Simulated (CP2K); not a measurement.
**CHCl3 (chloroform): r2SCAN/TZV2P-MOLOPT-SCAN-GTH (core potential)**

Aim: the energy change on altering one bond length of CHCl3 (chloroform) at r2SCAN/TZV2P-MOLOPT-SCAN-GTH (core potential), from 2 runs. 

Program for the calculation: CP2K 2026.2.

**Experimental background.**

NIST CCCBDB quotes, for the gas: dipole moment 1.01 D.

The runs below are set against these values where they give the same quantity.

## 1. The molecule

CHCl3 has 5 atoms, charge 0, and is taken as a singlet. As SMILES, `ClC(Cl)Cl`. Geometry: relaxed at PBE0-D4/def2-TZVP.

Bond lengths: Cl1–C2 1.759 Å, C2–Cl3 1.759 Å, C2–Cl4 1.759 Å, C2–H5 1.085 Å. Angles: Cl1–C2–Cl3 111.2°, Cl1–C2–Cl4 111.2°, Cl3–C2–Cl4 111.1°, Cl1–C2–H5 107.7°, Cl3–C2–H5 107.7°, Cl4–C2–H5 107.7°.

## 2. A single-point energy at r2SCAN/TZV2P-MOLOPT-SCAN-GTH (core potential)

run.inp reads:

```
&GLOBAL
  PROJECT_NAME run
  RUN_TYPE ENERGY
  PRINT_LEVEL MEDIUM
&END GLOBAL

&FORCE_EVAL
  METHOD QUICKSTEP
  &DFT
    BASIS_SET_FILE_NAME BASIS_MOLOPT_UZH
    POTENTIAL_FILE_NAME POTENTIAL_UZH
    &QS
      METHOD GPW
      EPS_DEFAULT 1.0E-10
    &END QS
    &MGRID
      CUTOFF 550
      REL_CUTOFF 50
      NGRIDS 4
    &END MGRID
    &POISSON
      PERIODIC NONE
      POISSON_SOLVER MULTIPOLE
    &END POISSON
    &SCF
      SCF_GUESS ATOMIC
      EPS_SCF 1.0E-06
      MAX_SCF 150
      ADDED_MOS 3
      &DIAGONALIZATION
        ALGORITHM STANDARD
      &END DIAGONALIZATION
      &MIXING
        METHOD DIRECT_P_MIXING
        ALPHA 0.4
      &END MIXING
    &END SCF
    &XC
      &XC_FUNCTIONAL
        &MGGA_X_R2SCAN
        &END MGGA_X_R2SCAN
        &MGGA_C_R2SCAN
        &END MGGA_C_R2SCAN
      &END XC_FUNCTIONAL
    &END XC
    &PRINT
      &MOMENTS
        PERIODIC F
        REFERENCE COM
        MAX_MOMENT 1
      &END MOMENTS
      &MO ON
        ENERGIES T
        OCCUPATION_NUMBERS T
        NDIGITS 6
        &EACH
          QS_SCF 0
        &END EACH
        ADD_LAST NUMERIC
      &END MO
      &HIRSHFELD OFF
      &END HIRSHFELD
    &END PRINT
  &END DFT
  &SUBSYS
    &CELL
      ABC 9.4 9.2 9.8
      PERIODIC NONE
    &END CELL
    &COORD
      Cl    -0.671480     0.393200     1.545220
      C      0.050100     0.086910    -0.029470
      Cl     1.233860    -1.211460     0.056410
      Cl    -1.182490    -0.256800    -1.236530
      H      0.570000     0.988150    -0.335650
    &END COORD
    &TOPOLOGY
      &CENTER_COORDINATES
      &END CENTER_COORDINATES
    &END TOPOLOGY
    &KIND Cl
      BASIS_SET TZV2P-MOLOPT-SCAN-GTH-q7
      POTENTIAL GTH-SCAN-q7
    &END KIND
    &KIND C
      BASIS_SET TZV2P-MOLOPT-SCAN-GTH-q4
      POTENTIAL GTH-SCAN-q4
    &END KIND
    &KIND H
      BASIS_SET TZV2P-MOLOPT-SCAN-GTH-q1
      POTENTIAL GTH-SCAN-q1
    &END KIND
  &END SUBSYS
&END FORCE_EVAL
```

Command:

```console
$ OMP_NUM_THREADS=1 cp2k.psmp -i run.inp > run.out 2>&1
```

The log of the run:

```text
CP2K| version string:                                       CP2K version 2026.2
[...]
 GLOBAL| Method name                                                        CP2K
[...]
 GLOBAL| Run type                                                         ENERGY
[...]
 DFT| Spin restricted Kohn-Sham (RKS) calculation                            RKS
 DFT| Multiplicity                                                             1
[...]
 DFT| Charge                                                                   0
[...]
 FUNCTIONAL| MGGA_X_R2SCAN:
[...]
 FUNCTIONAL| MGGA_C_R2SCAN:
[...]
 QS| Method:                                                                 GPW
[...]
 QS| Density cutoff [a.u.]:                                                275.0
[...]
 QS| Relative density cutoff [a.u.]:                                        25.0
[...]
                             - Atoms:                                          5
[...]
                             - Spherical basis functions:                    130
[...]
 Number of electrons:                                                         26
[...]
     1 P_Mix/Diag. 0.40E+00    2.1     0.88471707       -51.3769697202 -5.14E+01
[...]
    13 DIIS/Diag.  0.82E-06    2.4     0.00000049       -51.2659525026 -8.78E-12
  *** SCF run converged in    13 steps ***
[...]
  Overlap energy of the core charge distribution:               0.00000030499042
  Self energy of the core charge distribution:               -117.41904020314996
  Core Hamiltonian energy:                                     27.94367298584477
  Hartree energy:                                              49.05034405460004
  Exchange-correlation energy:                                -10.84092964486794
  Total energy:                                               -51.26595250258267
[...]
                     Mulliken Population Analysis
 #  Atom  Element  Kind  Atomic population                           Net charge
       1     Cl       1          7.200040                             -0.200040
       2     C        2          3.422913                              0.577087
       3     Cl       1          7.200821                             -0.200821
       4     Cl       1          7.200996                             -0.200996
       5     H        3          0.975230                              0.024770
 # Total charge                             26.000000                 -0.000000
[...]
  Dipole moment [Debye]
    X=  0.5218517E+00 Y=  0.9052612E+00 Z= -0.2969115E+00  Total=      1.0862705
 ENERGY| Total FORCE_EVAL ( QS ) energy [hartree]            -51.265952502582671
[...]
```

Run time: 33 s. Hardware: 1 thread of Arm Neoverse V2, shared host; peak memory 1.1 GiB.

## 3. The distorted shape, same level

qs.inp reads:

```
&global
    project qs
    run_type ENERGY
    print_level MEDIUM
&end global

&force_eval
    method QS
    &dft
        basis_set_file_name BASIS_MOLOPT_UZH
        potential_file_name POTENTIAL_UZH
        ! Quickstep
        &qs
            method GPW
            eps_default 1.0E-10
        &end qs
        ! plane-wave cutoff in Ry
        &mgrid
            cutoff 550
            rel_cutoff 50
            ngrids 4
        &end mgrid
        ! isolated system
        &poisson
            periodic NONE
            poisson_solver MULTIPOLE
        &end poisson
        &scf
            scf_guess ATOMIC
            eps_scf 1.0E-06
            max_scf 100
            added_mos 5
            &diagonalization
                algorithm STANDARD
            &end diagonalization
            &mixing
                method PULAY_MIXING
                alpha 0.3
                nbuffer 4
            &end mixing
        &end scf
        ! exchange and correlation
        &xc
            &xc_functional
                &mgga_x_r2scan
                &end mgga_x_r2scan
                &mgga_c_r2scan
                &end mgga_c_r2scan
            &end xc_functional
        &end xc
        &print
            &moments
                periodic F
                reference COM
                max_moment 1
            &end moments
            &mo ON
                energies T
                occupation_numbers T
                ndigits 6
                &each
                    qs_scf 0
                &end each
                add_last NUMERIC
            &end mo
            &hirshfeld OFF
            &end hirshfeld
        &end print
    &end dft
    ! atoms, cell and kinds
    &subsys
        ! box in angstrom
        &cell
            abc 10.4 9.2 10.7
            periodic NONE
        &end cell
        &coord
            Cl     0.314615     0.668174     2.510890
            C      1.036195     0.361884     0.936200
            Cl     2.219955    -0.936486     1.022080
            Cl    -1.182490    -0.256800    -1.236530
            H      1.556095     1.263124     0.630020
        &end coord
        &topology
            &center_coordinates
            &end center_coordinates
        &end topology
        &kind Cl
            basis_set TZV2P-MOLOPT-SCAN-GTH-q7
            potential GTH-SCAN-q7
        &end kind
        &kind C
            basis_set TZV2P-MOLOPT-SCAN-GTH-q4
            potential GTH-SCAN-q4
        &end kind
        &kind H
            basis_set TZV2P-MOLOPT-SCAN-GTH-q1
            potential GTH-SCAN-q1
        &end kind
    &end subsys
&end force_eval
```

Command:

```console
$ OMP_NUM_THREADS=1 cp2k.psmp -i qs.inp > qs.out 2>&1
```

The log of the run:

```text
CP2K| version string:                                       CP2K version 2026.2
[...]
 GLOBAL| Method name                                                        CP2K
[...]
 GLOBAL| Run type                                                         ENERGY
[...]
 DFT| Spin restricted Kohn-Sham (RKS) calculation                            RKS
 DFT| Multiplicity                                                             1
[...]
 DFT| Charge                                                                   0
[...]
 FUNCTIONAL| MGGA_X_R2SCAN:
[...]
 FUNCTIONAL| MGGA_C_R2SCAN:
[...]
 QS| Method:                                                                 GPW
[...]
 QS| Density cutoff [a.u.]:                                                275.0
[...]
 QS| Relative density cutoff [a.u.]:                                        25.0
[...]
                             - Atoms:                                          5
[...]
                             - Spherical basis functions:                    130
[...]
 Number of electrons:                                                         26
[...]
     1 NoMix/Diag. 0.30E+00    2.4     0.93965765       -51.1236676511 -5.11E+01
[...]
    25 Pulay/Diag. 0.30E+00    3.0     0.00000043       -51.1503895198 -2.87E-08
  *** SCF run converged in    25 steps ***
[...]
  Overlap energy of the core charge distribution:               0.00000030292487
  Self energy of the core charge distribution:               -117.41904020314996
  Core Hamiltonian energy:                                     27.52418818049579
  Hartree energy:                                              49.38724545101742
  Exchange-correlation energy:                                -10.64278325105581
  Total energy:                                               -51.15038951976769
[...]
                     Mulliken Population Analysis
 #  Atom  Element  Kind  Atomic population                           Net charge
       1     Cl       1          7.055859                             -0.055859
       2     C        2          3.612051                              0.387949
       3     Cl       1          7.058150                             -0.058150
       4     Cl       1          7.322938                             -0.322938
       5     H        3          0.951001                              0.048999
 # Total charge                             26.000000                 -0.000000
[...]
  Dipole moment [Debye]
    X=  0.3975857E+01 Y=  0.1279854E+01 Z=  0.3729279E+01  Total=      5.5993735
 ENERGY| Total FORCE_EVAL ( QS ) energy [hartree]            -51.150389519767693
[...]
```

It took 73 s on 1 thread of Arm Neoverse V2, shared host; peak memory 1.8 GiB.

## 4. Summary of results

Level: r2SCAN/TZV2P-MOLOPT-SCAN-GTH (core potential).

| quantity | value |
| --- | --- |
| first shape: total energy | -51.26595 Eh |
| first shape: dipole moment | 1.09 D |
| first shape: HOMO energy | -7.71 eV |
| first shape: LUMO energy | -1.75 eV |
| first shape: HOMO–LUMO gap | 5.96 eV |
| distorted shape: total energy | -51.15039 Eh |
| distorted shape: dipole moment | 5.60 D |
| distorted shape: HOMO energy | -6.63 eV |
| distorted shape: LUMO energy | -6.21 eV |
| distorted shape: HOMO–LUMO gap | 0.42 eV |
| energy change with the C2–Cl4 bond stretched from 1.759 to 3.166 Å | 3.145 eV |

**Reading.** One bond (distorted shape) is far stretched, which a spin-restricted single reference describes badly; a broken-symmetry solution may lie lower. With the C2–Cl4 bond stretched from 1.759 to 3.166 Å the energy rises by 3.14 eV (303 kJ/mol). The first shape isn't relaxed at this level, so the change isn't measured from a minimum. A restricted reference can't describe the breaking bond well at this length. Experiment gives 1.01 D for the dipole moment (NIST CCCBDB), so the computed value is 0.08 D (8 %) too high.
